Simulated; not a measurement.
# AlSiH₂+ (triplet): one geometry, many settings

Aim: run AlSiH₂+ (triplet) at one geometry under a spread of methods and options, and see what each costs and gives.

Computed with an electronic-structure code, Gaussian basis. Level: the settings change from run to run.

17 further runs of the same task are left out: 4 that didn't finish, 13 set aside as unsound or not needed. Runs told in other sessions of the task aren't counted.

### 1 The geometry

The geometry is a PBE0/def2-TZVP stationary point (not a proven minimum) of the parent state, kept for this charge and spin.

4 atoms, charge 1, spin multiplicity 3.

Atoms are counted from 1 here; the program's logs count them from 0.

Bond lengths: Si1–Al2 2.409 Å, Al2–H3 1.583 Å, Al2–H4 1.583 Å. Angles: Si1–Al2–H3 117.4°, Si1–Al2–H4 117.4°, H3–Al2–H4 125.2°.

Geometry (Å):

```xyz
4
charge 1, multiplicity 3
Si    0.0000    0.0000    1.2493
Al    0.0000    0.0000   -1.1594
H     0.0000    1.4055   -1.8880
H     0.0000   -1.4055   -1.8880
```

### 2 BCCD/STO-3G

in.yaml

```yaml
crystal:
  periodic: [false, false, false]
  atoms:
    - {symbol: Si, position_ang: [0.000000, 0.000000, 1.249328]}
    - {symbol: Al, position_ang: [0.000000, 0.000000, -1.159384]}
    - {symbol: H, position_ang: [0.000000, 1.405470, -1.888034]}
    - {symbol: H, position_ang: [0.000000, -1.405470, -1.888034]}
basis:
  gaussian: {orbitals: STO-3G}
total_charge: 1
magnetization: {spin_polarized: false, initial_magnetization: 2}
hamiltonian: {xc: {name: PBE}}
correlation: {method: bccd, electrons: valence}
output: {forces: true}
```

Started as:

```console
dft run in.yaml --threads 1 --pin off --events-out ev --progress --plain --max-ram 2393MiB
```

The log of the run, shortened:

```text
Functional definition: PBE
  name "PBE"
  cite "Perdew, Burke & Ernzerhof, Phys. Rev. Lett. 77, 3865 (1996) doi:10.1103/PhysRevLett.77.3865"
  parent pbe
[...]
209 factors; integrals over basis functions are off by at most 1.1e-4 eV
[...]
mean field -14318.19567731 eV, -526.1839859197 hartree, gradient 2.6e-6 eV, S^2 2.000000; 6 other end points of the search recorded, 0 dependent functions left out
[...]
10 core orbitals not correlated: weight in the atoms' cores, before any rotation towards them, 0.999 or more for the frozen orbitals, at most 0.001 for the correlated occupied ones
reference -14299.53708282 eV, -525.4982952194 hartree; 5, 3 occupied and 5, 7 virtual orbitals, 209 factors
second order -1.32359838 eV of doubles, -0.30582689 eV of singles
cycle   1  -2.00615205 eV  change   -3.8e-1 eV  update   6.5e-2
[...]
cycle  14  -2.22766256 eV  change    1.7e-7 eV  update   1.1e-7
[...]
Total energy: -14301.76474538 eV, -525.5801603085 hartree
Atom 0 at     0.000000     0.000000     1.249328 Å, force     0.000000    -0.000000    -0.147861 eV/Å
Atom 1 at     0.000000     0.000000    -1.159384 Å, force    -0.000000     0.000000    -2.177595 eV/Å
Atom 2 at     0.000000     1.405470    -1.888034 Å, force    -0.000000    -1.201423     1.162728 eV/Å
Atom 3 at     0.000000    -1.405470    -1.888034 Å, force    -0.000000     1.201423     1.162728 eV/Å
Dipole moment:    -0.000000    -0.000000     0.449087 e Å
```

Run time: 2.8 s. Hardware: 1 thread of Arm Neoverse V1, shared host.

From the report: correlation -2.2277 eV; largest double amplitude 0.08.

### 3 CISD/6-31G*

in.yaml: that of step 2 with these lines changed.

```diff
@@ -8,7 +8,7 @@
 basis:
-  gaussian: {orbitals: STO-3G}
+  gaussian: {orbitals: "6-31G*"}
 total_charge: 1
 magnetization: {spin_polarized: false, initial_magnetization: 2}
-hamiltonian: {xc: {name: PBE}}
-correlation: {method: bccd, electrons: valence}
+hamiltonian: {pseudopotentials: {relativity: scalar}}
+correlation: {active_space: {ras: {orbitals: [3, 2, 27], electrons: 8, max_holes: 2, max_particles: 2}, fixed_orbitals: true}}
 output: {forces: true}
```

Launched as before.

The log of the run, shortened:

```text
Functional definition: HF
  name "HF"
  cite "Fock, Z. Phys. 61, 126 (1930) doi:10.1007/BF01340294"
  parent pbe
[...]
394 factors; integrals over basis functions are off by at most 1.2e-3 eV
[...]
mean field -14491.83251773 eV, -532.5650221095 hartree, gradient 4.9e-6 eV, S^2 2.000000; 6 other end points of the search recorded, 0 dependent functions left out
reference -14491.83251773 eV, -532.5650221095 hartree; 15, 13 occupied and 27, 29 virtual orbitals, 394 factors
state -14494.94708234 eV, -532.6794802479 hartree
[...]
Total energy: -14494.94708234 eV, -532.6794802479 hartree
Relativity: scalar
Atom 0 at     0.000000     0.000000     1.249328 Å, force     0.000000     0.000000     1.156788 eV/Å
Atom 1 at     0.000000     0.000000    -1.159384 Å, force    -0.000000    -0.000000    -2.113489 eV/Å
Atom 2 at     0.000000     1.405470    -1.888034 Å, force     0.000000     0.142207     0.478351 eV/Å
Atom 3 at     0.000000    -1.405470    -1.888034 Å, force    -0.000000    -0.142207     0.478351 eV/Å
Dipole moment:     0.000000     0.000000     0.357376 e Å
```

Run time: 2.2 s. Hardware: 1 thread of Arm Neoverse V1, shared host.

From the report: 16,022 determinants.

### 4 MRCISD+Q(relaxed)(4,7)/6-31G

in.yaml

```yaml
crystal:
  periodic: [false, false, false]
  atoms:
    - {symbol: Si, position_ang: [0.000000, 0.000000, 1.249328]}
    - {symbol: Al, position_ang: [0.000000, 0.000000, -1.159384]}
    - {symbol: H, position_ang: [0.000000, 1.405470, -1.888034]}
    - {symbol: H, position_ang: [0.000000, -1.405470, -1.888034]}
basis:
  gaussian: {orbitals: 6-31G, point_charges: [{charge: -1.00, position_ang: [2.735, 0.882, 0.272]}]}
total_charge: 1
magnetization: {spin_polarized: false, initial_magnetization: 2}
correlation: {method: fic_mrcisd_q_relaxed, electrons: outside_noble_gas, active_space: {window: {electrons: 4, orbitals: 7}, states: [{multiplicity: 3, weights: [0.5, 1, 1, 1]}], root: 0}}
scf: {lower_state_search: off}
```

Launched as before.

The log of the run, shortened:

```text
Functional definition: HF
  name "HF"
  cite "Fock, Z. Phys. 61, 126 (1930) doi:10.1007/BF01340294"
  parent pbe
[...]
618 factors; integrals over basis functions are off by at most 1.2e-7 eV
[...]
mean field -14470.62744177 eV, -531.7857499415 hartree, gradient 2.6e-6 eV, S^2 2.000000; 0 other end points of the search recorded, 0 dependent functions left out
reference -14470.62744177 eV, -531.7857499415 hartree; 15, 13 occupied and 15, 17 virtual orbitals, 618 factors
state -14471.04191922 eV, -531.8009817067 hartree
state -14470.71636148 eV, -531.7890176805 hartree
state -14468.76245375 eV, -531.7172128957 hartree
state -14467.04332980 eV, -531.6540362559 hartree
contracted CI cycle   1: correlation 0.00000000 eV, 0.0000000000 hartree, residual 7.15e0 eV
contracted CI cycle   2: correlation -1.42971897 eV, -0.0525412031 hartree, residual 1.83e0 eV
[...]
contracted CI cycle  77: correlation -1.96649054 eV, -0.0722671944 hartree, residual 4.37e-4 eV
contracted CI cycle  78: correlation -1.96649053 eV, -0.0722671941 hartree, residual 6.46e-4 eV
contracted CI cycle  79: correlation -1.96649064 eV, -0.0722671980 hartree, residual 6.72e-3 eV
contracted CI cycle  80: correlation -1.96649054 eV, -0.0722671943 hartree, residual 7.88e-4 eV
contracted CI cycle  81: correlation -1.96649053 eV, -0.0722671939 hartree, residual 3.78e-4 eV
contracted CI cycle  82: correlation -1.96649053 eV, -0.0722671941 hartree, residual 2.68e-4 eV
contracted CI cycle  83: correlation -1.96649053 eV, -0.0722671940 hartree, residual 2.08e-4 eV
contracted CI cycle  84: correlation -1.96649053 eV, -0.0722671940 hartree, residual 1.28e-4 eV
state -14467.04332980 eV, -531.6540362559 hartree; corrected -14469.34973027 eV, -531.7387949098 hartree
Total energy: -14472.66575007 eV, -531.8606563898 hartree
Checks for a lower state left out: stability, starts, cluster_reference, orbital_swaps, neighbouring_geometries, increment
```

Wall time 8.5 s (1 thread of Arm Neoverse V1, shared host).

From the report: 441 determinants; active occupations (of the averaged states) 1.69, 0.96, 0.71, 0.54, 0.06, 0.02, 0.01.

### 5 CCSDT(Q)/B/STO-3G

in.yaml

```yaml
crystal:
  periodic: [false, false, false]
  atoms:
    - {symbol: Si, position_ang: [0.000000, 0.000000, 1.249328]}
    - {symbol: Al, position_ang: [0.000000, 0.000000, -1.159384]}
    - {symbol: H, position_ang: [0.000000, 1.405470, -1.888034]}
    - {symbol: H, position_ang: [0.000000, -1.405470, -1.888034]}
basis:
  gaussian: {orbitals: STO-3G, fitting: {mean_field: def2-universal-jkfit}}
total_charge: 1
magnetization: {spin_polarized: false, initial_magnetization: 2}
hamiltonian: {xc: {name: r2SCAN}}
correlation: {method: ccsdt_q_b, electrons: valence}
scf: {lower_state_search: full}
```

Launched as before.

The log of the run, shortened:

```text
Functional definition: r2SCAN
  name "r2SCAN"
  cite "Furness, Kaplan, Ning, Perdew & Sun, J. Phys. Chem. Lett. 11, 8208 (2020) doi:10.1021/acs.jpclett.0c02405"
  cite "Furness, Kaplan, Ning, Perdew & Sun, J. Phys. Chem. Lett. 11, 9248 (2020) doi:10.1021/acs.jpclett.0c03077"
  parent r2scan
[...]
292 factors; integrals over basis functions are off by at most 7.5e-3 eV
[...]
mean field -14325.37374985 eV, -526.4477752199 hartree, gradient 3.1e-8 eV, S^2 2.000000; 13 other end points of the search recorded, 0 dependent functions left out
10 core orbitals not correlated: weight in the atoms' cores, before any rotation towards them, 0.999 or more for the frozen orbitals, at most 0.001 for the correlated occupied ones
reference -14299.80756939 eV, -525.5082354174 hartree; 5, 3 occupied and 5, 7 virtual orbitals, 292 factors
second order -1.27291629 eV of doubles, -0.20762482 eV of singles
cycle   1  -1.82949998 eV  change   -3.5e-1 eV  update   6.3e-2
[...]
cycle  16  -2.10114900 eV  change    4.0e-7 eV  update   4.9e-7
perturbative correction -0.00087378 eV, -0.0000321109 hartree
Total energy: -14301.90959217 eV, -525.5854833299 hartree
```

Run time: 13 s. Hardware: 1 thread of Arm Neoverse V1, shared host.

From the report: correlation -2.1020 eV; T1 0.029; largest double amplitude 0.08. The orbitals are Kohn-Sham ones, so correlation energy and T1 don't compare with those on Hartree-Fock orbitals.

### 6 All runs side by side

```
                                                                          level         correlated  functions  energy (eV)   time
                                                  BCCD/STO-3G (on PBE orbitals)            valence         20  -14301.7647  2.8 s
                                                   CISD/6-31G* (relativity set)  outside noble gas         42  -14494.9471  2.2 s
MRCISD+Q(relaxed)(4,7)/6-31G (lowest root of an average, beside a point charge)  outside noble gas         30  -14472.6658  8.5 s
                                         CCSDT(Q)/B/STO-3G (on r2SCAN orbitals)            valence         20  -14301.9096   13 s
```

### 7 Summary of results

```
quantity                                         value
    runs                                             4
quickest           CISD/6-31G* (relativity set), 2.2 s
 slowest  CCSDT(Q)/B/STO-3G (on r2SCAN orbitals), 13 s
```

**Reading.** Total energies in different bases, with other cores or another treatment of relativity can't be set against each other. CCSDT(Q)/B/STO-3G (on r2SCAN orbitals) took 6 times as long as CISD/6-31G* (relativity set); the jobs differ in more than the method.
